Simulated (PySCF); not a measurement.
**C3H7NO2: NMR shifts at several levels of theory**

How much do the NMR shifts of C3H7NO2 (`CC(C)[N+](=O)[O-]`) depend on the level of theory, and what does each level cost?

Programs: PySCF 2.14.0, with density-fitted response routines of our own. Each step states its level of theory. These are calculated values for one molecule in the gas phase, unless marked as measured. Atoms are numbered from 0 throughout.

**What was measured.**

From Pretsch, Buehlmann, Badertscher, Structure Determination of Organic Compounds, 4th ed. (2009), for a solution: ¹³C shift of C1 against TMS 78.8 ppm; ¹³C shift of C0, C2 against TMS 20.8 ppm; ¹H shift of H9 against TMS 4.44 ppm; ¹H shift of H6, H7, H8, H10, H11, H12 against TMS 1.53 ppm.

The results are compared with them further down.

## 1. The starting structure

13 atoms, charge 0, multiplicity 1; geometry from: GFN2-xTB. The atoms were then displaced at random by about 0.01 Å, so the start is not that level's minimum.

Bonds of the start (Å): C0–C1 1.53, C1–C2 1.51, C1–N3 1.48, N3–O4 1.22, N3–O5 1.20, C0–H6 1.07, C0–H7 1.10, C0–H8 1.05, C1–H9 1.08, C2–H10 1.08, C2–H11 1.11, C2–H12 1.09.

## 2. Optimising the geometry at PBE0-D3(BJ)/def2-SVP

What the job is given:

```
{"job": {"xc": "PBE0", "basis": "def2-SVP", "d3": "d3bj", "grid": 1, "shake": 0.01, "kind": "geom"}, "charge": 0, "multiplicity": 1}
C     -0.907230    -1.069010     0.025040
C     -0.173490     0.220980    -0.345860
C      1.315660    -0.013030    -0.414870
N     -0.396900     1.240190     0.708910
O     -0.965520     2.259620     0.361820
O     -0.096990     0.968620     1.835150
H     -0.598560    -1.398900     0.998920
H     -1.984020    -0.854430     0.041300
H     -0.728050    -1.811710    -0.695250
H     -0.543350     0.651310    -1.268550
H      1.549370    -0.777200    -1.137430
H      1.701930    -0.345000     0.570600
H      1.832960     0.911690    -0.690100
```

The run is started by

```console
$ OMP_NUM_THREADS=1 python probes_run.py task.json out
```

One launch serves the whole session: the jobs run in the order shown.

Output:

```text
step   0  E = -323.05159973  max force = 0.043809
step   1  E = -323.05642175  max force = 0.010401
step   2  E = -323.05628878  max force = 0.009397
step   3  E = -323.05657839  max force = 0.008151
step   4  E = -323.05670230  max force = 0.005629
step   5  E = -323.05676822  max force = 0.000500
step   6  E = -323.05677082  max force = 0.000208
optimisation converged
```

Wall time 36 s (1 thread of Arm Neoverse V1, shared host); peak memory 0.51 GiB.

Step by step: (the energy doesn't fall at every step)

```
step  energy from step 0 (eV)  largest force component (eV/Å)
   0                   0.0000                          2.2528
   1                  -0.1312                          0.5348
   2                  -0.1276                          0.4832
   3                  -0.1355                          0.4191
   4                  -0.1388                          0.2895
   5                  -0.1406                          0.0257
   6                  -0.1407                          0.0107
```

Close pairs (by a distance rule), those that changed most:

```
  bond  before (Å)  after (Å)  change (Å)
 C0–H8       1.050      1.099      +0.049
 C1–N3       1.484      1.512      +0.028
 C0–H6       1.074      1.099      +0.025
C2–H10       1.077      1.099      +0.022
 C0–C1       1.530      1.515      -0.015
 C1–H9       1.083      1.098      +0.015
 N3–O5       1.197      1.209      +0.013
 N3–O4       1.218      1.208      -0.010
```

The next job starts from the end point, and lists it.

```
                         at the end point                value
  point group (found at 0.08 Å tolerance)                   C1
rotational constants (GHz, main isotopes)  5.191, 2.959, 2.712
                        dipole moment (D)                 3.68
```

## 3. Shielding tensors: PBE0/STO-3G

What the job is given:

```
{"job": {"kind": "nmr", "xc": "PBE0", "basis": "STO-3G", "pop": true}, "charge": 0, "multiplicity": 1}
C     -0.884266    -0.696468    -0.532429
C     -0.073310     0.524471    -0.914770
C      1.419875     0.264514    -0.989326
N     -0.303633     1.609335     0.113112
O     -0.672626     2.686401    -0.290226
O     -0.083197     1.324986     1.267775
H     -0.565744    -1.072376     0.449773
H     -1.959023    -0.467110    -0.491036
H     -0.731412    -1.487013    -1.281077
H     -0.440181     0.971664    -1.847896
H      1.623994    -0.488601    -1.763784
H      1.789682    -0.112532    -0.024944
H      1.970657     1.180776    -1.247044
```

With the program's defaults for keys left out, this is: GIAO PBE0/STO-3G NMR shielding, non-relativistic, gas phase.

Output:

```text
coarse grid: 10832 points
cycle   1  E = -318.8503370653  dE =  1.271e+00  |g| = 9.599e-01  |ddm| = 4.655e+00
cycle   2  E = -318.6352871090  dE =  2.150e-01  |g| = 1.329e+00  |ddm| = 2.715e+00
cycle   3  E = -319.1007084438  dE = -4.654e-01  |g| = 1.276e-01  |ddm| = 1.755e+00
cycle   4  E = -319.0993342606  dE =  1.374e-03  |g| = 1.433e-01  |ddm| = 3.228e-01
cycle   5  E = -319.1048910741  dE = -5.557e-03  |g| = 5.317e-02  |ddm| = 2.313e-01
cycle   6  E = -319.1057730111  dE = -8.819e-04  |g| = 2.987e-03  |ddm| = 6.991e-02
cycle   7  E = -319.1057751287  dE = -2.118e-06  |g| = 8.125e-04  |ddm| = 3.400e-03
final grid: 104640 points
cycle   8  E = -319.0718628307  dE =  4.342e-06  |g| = 8.761e-03  |ddm| = 1.998e-02
cycle   9  E = -319.0718449567  dE =  1.787e-05  |g| = 1.212e-02  |ddm| = 2.390e-02
cycle  10  E = -319.0718826468  dE = -3.769e-05  |g| = 1.673e-03  |ddm| = 1.416e-02
cycle  11  E = -319.0718834725  dE = -8.257e-07  |g| = 4.158e-04  |ddm| = 2.465e-03
cycle  12  E = -319.0718835260  dE = -5.343e-08  |g| = 2.437e-05  |ddm| = 5.338e-04
cycle  13  E = -319.0718835261  dE = -1.514e-10  |g| = 5.913e-06  |ddm| = 3.449e-05
converged SCF energy = -319.0718835261

GIAO shielding tensors (ppm)
atom      isotropic    diamagn.    paramagn.     s11        s22        s33       span
  0 C      212.142     245.448     -33.306    203.622    205.426    227.378     23.756
  1 C      172.219     243.628     -71.409    153.450    158.193    205.014     51.564
  2 C      211.399     244.482     -33.082    202.793    204.085    227.321     24.528
  3 N       96.600     317.171    -220.571     -5.360    120.085    175.073    180.434
  4 O     -256.474     383.910    -640.384   -736.638   -307.623    274.838   1011.476
  5 O     -242.109     386.498    -628.607   -723.987   -310.146    307.805   1031.792
  6 H       30.932      31.271      -0.339     26.050     28.928     37.818     11.769
  7 H       31.311      30.182       1.129     26.257     28.214     39.461     13.204
  8 H       31.320      30.412       0.908     26.436     28.731     38.793     12.357
  9 H       28.865      30.519      -1.654     25.665     26.507     34.421      8.756
 10 H       31.315      29.757       1.558     26.504     28.626     38.816     12.312
 11 H       31.141      30.784       0.358     26.141     29.382     37.901     11.760
 12 H       31.319      29.320       1.999     26.141     28.445     39.371     13.230
```

It took 3.1 s on 1 thread of Arm Neoverse V1, shared host; peak memory 0.51 GiB.

The references, computed at this level on geometries of the same kind, shield at (ppm): ¹H TMS 32.60, ¹³C TMS 234.7, ¹⁵N NH3 294.7, ¹⁷O H2O 341.7. Their shielding less the atom's gives the shift. The references are single molecules in the gas phase, so shifts against H2O, NH3, PH3, H3PO4 or CFCl3 are not on the usual liquid scales and can be off by tens of ppm. Atoms listed in one row are averaged.

```
                    atoms                        environment  σ (ppm)  δ (ppm)  measured
                       C1                 sp3 CH bonded to N    172.2     62.5      78.8
                   C0, C2                      methyl carbon    211.8     22.9      20.8
                       H9  hydrogen on an sp3 CH bonded to N    28.86     3.74      4.44
H6, H7, H8, H10, H11, H12        hydrogen on a methyl carbon    31.22     1.38      1.53
                       N3                     nitro nitrogen     96.6    198.1         –
                   O4, O5                 oxygen bonded to N   -249.3    591.0         –
```

Sources of the measured values: solution, not stated per compound (mostly CDCl3 or CCl4); Pretsch, Buehlmann, Badertscher, Structure Determination of Organic Compounds, 4th ed. (2009), against TMS.

The run also stored atomic charges by several schemes (e):

```
 atoms  Mulliken    IAO  Hirshfeld  ESP fit
C0, C2     -0.24  -0.40      -0.04    -0.50
    C1      0.01  -0.10       0.06     0.23
    N3      0.14   0.31       0.21     0.66
O4, O5     -0.16  -0.21      -0.18    -0.36
```

Mayer bond orders: C0–C1 1.00, C1–C2 1.00, C1–N3 0.77, N3–O4 1.46, N3–O5 1.45.

## 4. Nuclear shieldings: PBE0/6-31G

Settings changed since step 3:

```diff
@@ -1,2 +1,2 @@
-{"job": {"kind": "nmr", "xc": "PBE0", "basis": "STO-3G", "pop": true}, "charge": 0, "multiplicity": 1}
+{"job": {"kind": "nmr", "xc": "PBE0", "basis": "6-31G", "pop": true}, "charge": 0, "multiplicity": 1}
 C     -0.884266    -0.696468    -0.532429
```

Level: GIAO PBE0/6-31G NMR shielding, non-relativistic, gas phase.

Output:

```text
coarse grid: 10832 points
cycle   1  E = -322.9445079854  dE =  1.195e+00  |g| = 1.148e+00  |ddm| = 3.518e+00
cycle   2  E = -322.4522029467  dE =  4.923e-01  |g| = 2.005e+00  |ddm| = 2.980e+00
cycle   3  E = -323.2136536369  dE = -7.615e-01  |g| = 1.014e-01  |ddm| = 1.932e+00
cycle   4  E = -323.2147913260  dE = -1.138e-03  |g| = 8.187e-02  |ddm| = 1.595e-01
cycle   5  E = -323.2157236888  dE = -9.324e-04  |g| = 5.291e-02  |ddm| = 1.064e-01
cycle   6  E = -323.2162878122  dE = -5.641e-04  |g| = 5.513e-03  |ddm| = 5.045e-02
cycle   7  E = -323.2162942272  dE = -6.415e-06  |g| = 1.359e-03  |ddm| = 5.929e-03
final grid: 104640 points
cycle   8  E = -323.1655228056  dE = -9.380e-07  |g| = 1.259e-02  |ddm| = 2.092e-02
cycle   9  E = -323.1654682071  dE =  5.460e-05  |g| = 2.105e-02  |ddm| = 3.083e-02
cycle  10  E = -323.1655552677  dE = -8.706e-05  |g| = 1.662e-03  |ddm| = 1.946e-02
cycle  11  E = -323.1655559070  dE = -6.393e-07  |g| = 1.468e-04  |ddm| = 1.512e-03
cycle  12  E = -323.1655559021  dE =  4.904e-09  |g| = 2.185e-04  |ddm| = 3.034e-04
cycle  13  E = -323.1655559115  dE = -9.343e-09  |g| = 3.526e-05  |ddm| = 2.170e-04
cycle  14  E = -323.1655559117  dE = -2.914e-10  |g| = 6.938e-06  |ddm| = 4.092e-05
converged SCF energy = -323.1655559117

GIAO shielding tensors (ppm)
atom      isotropic    diamagn.    paramagn.     s11        s22        s33       span
  0 C      178.129     245.757     -67.628    163.579    171.836    198.971     35.392
  1 C      120.472     239.007    -118.535     88.661     92.362    180.393     91.732
  2 C      176.839     245.367     -68.529    162.056    169.004    199.455     37.399
  3 N     -142.461     317.090    -459.551   -260.397   -248.185     81.198    341.594
  4 O     -353.402     386.995    -740.397   -767.320   -440.306    147.421    914.741
  5 O     -308.217     392.351    -700.568   -694.397   -449.457    219.203    913.600
  6 H       30.496      27.673       2.823     27.125     29.302     35.061      7.936
  7 H       30.949      28.655       2.294     26.717     28.703     37.426     10.709
  8 H       31.414      29.107       2.307     27.528     29.491     37.224      9.696
  9 H       28.107      30.476      -2.369     26.306     27.054     30.961      4.655
 10 H       31.314      28.718       2.596     27.496     29.281     37.165      9.668
 11 H       30.658      27.577       3.080     27.149     29.683     35.142      7.993
 12 H       30.864      28.651       2.213     26.678     28.774     37.140     10.462
```

Run time: 5.9 s. Hardware: 1 thread of Arm Neoverse V1, shared host; peak memory 0.51 GiB.

Key values: δ C1 79.1, C0 22.1, N3 403.2, O4 649.3, H9 4.50, H6 1.66 ppm (means over like atoms).

## 5. NMR shieldings: PBE0/6-31G*

Settings changed since step 4:

```diff
@@ -1,2 +1,2 @@
-{"job": {"kind": "nmr", "xc": "PBE0", "basis": "6-31G", "pop": true}, "charge": 0, "multiplicity": 1}
+{"job": {"kind": "nmr", "xc": "PBE0", "basis": "6-31G*", "pop": true}, "charge": 0, "multiplicity": 1}
 C     -0.884266    -0.696468    -0.532429
```

With the program's defaults for keys left out, this is: GIAO PBE0/6-31G* NMR shielding, non-relativistic, gas phase.

Output:

```text
coarse grid: 10832 points
cycle   1  E = -323.0903692649  dE =  1.047e+00  |g| = 1.140e+00  |ddm| = 3.401e+00
cycle   2  E = -322.6194618976  dE =  4.709e-01  |g| = 2.030e+00  |ddm| = 1.883e+00
cycle   3  E = -323.3299161645  dE = -7.105e-01  |g| = 1.090e-01  |ddm| = 1.264e+00
cycle   4  E = -323.3318104657  dE = -1.894e-03  |g| = 6.932e-02  |ddm| = 1.519e-01
cycle   5  E = -323.3326806945  dE = -8.702e-04  |g| = 3.506e-02  |ddm| = 7.275e-02
cycle   6  E = -323.3329115324  dE = -2.308e-04  |g| = 8.049e-03  |ddm| = 3.069e-02
cycle   7  E = -323.3329246660  dE = -1.313e-05  |g| = 1.639e-03  |ddm| = 7.428e-03
cycle   8  E = -323.3329252051  dE = -5.391e-07  |g| = 3.452e-04  |ddm| = 1.769e-03
final grid: 104640 points
cycle   9  E = -323.2812217144  dE = -1.094e-05  |g| = 1.208e-02  |ddm| = 2.124e-02
cycle  10  E = -323.2811729456  dE =  4.877e-05  |g| = 2.037e-02  |ddm| = 2.312e-02
cycle  11  E = -323.2812511444  dE = -7.820e-05  |g| = 1.741e-03  |ddm| = 1.391e-02
cycle  12  E = -323.2812518221  dE = -6.777e-07  |g| = 1.764e-04  |ddm| = 1.343e-03
cycle  13  E = -323.2812518244  dE = -2.264e-09  |g| = 1.435e-04  |ddm| = 2.285e-04
cycle  14  E = -323.2812518278  dE = -3.418e-09  |g| = 5.994e-05  |ddm| = 1.460e-04
cycle  15  E = -323.2812518285  dE = -6.980e-10  |g| = 1.438e-05  |ddm| = 5.601e-05
converged SCF energy = -323.2812518285

GIAO shielding tensors (ppm)
atom      isotropic    diamagn.    paramagn.     s11        s22        s33       span
  0 C      174.084     248.700     -74.616    161.143    168.098    193.012     31.869
  1 C      119.252     240.697    -121.444     88.150     96.152    173.454     85.304
  2 C      172.983     247.864     -74.881    160.118    165.312    193.519     33.401
  3 N     -122.377     309.293    -431.670   -229.520   -213.454     75.843    305.363
  4 O     -279.146     394.587    -673.733   -638.306   -358.014    158.882    797.188
  5 O     -237.853     398.856    -636.709   -577.788   -365.945    230.173    807.961
  6 H       30.196      29.588       0.608     26.996     29.047     34.544      7.548
  7 H       30.530      29.246       1.284     26.592     28.512     36.488      9.896
  8 H       31.035      29.663       1.372     27.534     29.225     36.347      8.812
  9 H       27.692      29.606      -1.914     25.752     26.485     30.840      5.088
 10 H       30.933      29.092       1.841     27.518     29.001     36.280      8.762
 11 H       30.344      29.129       1.215     27.004     29.472     34.555      7.551
 12 H       30.441      28.601       1.840     26.511     28.571     36.241      9.729
```

It took 8 s on 1 thread of Arm Neoverse V1, shared host; peak memory 0.58 GiB.

Key values: δ C1 74.9, C0 20.6, N3 381.8, O4 582.7, H9 4.27, H6 1.38 ppm (means over like atoms).

[end of part 1 of 2]
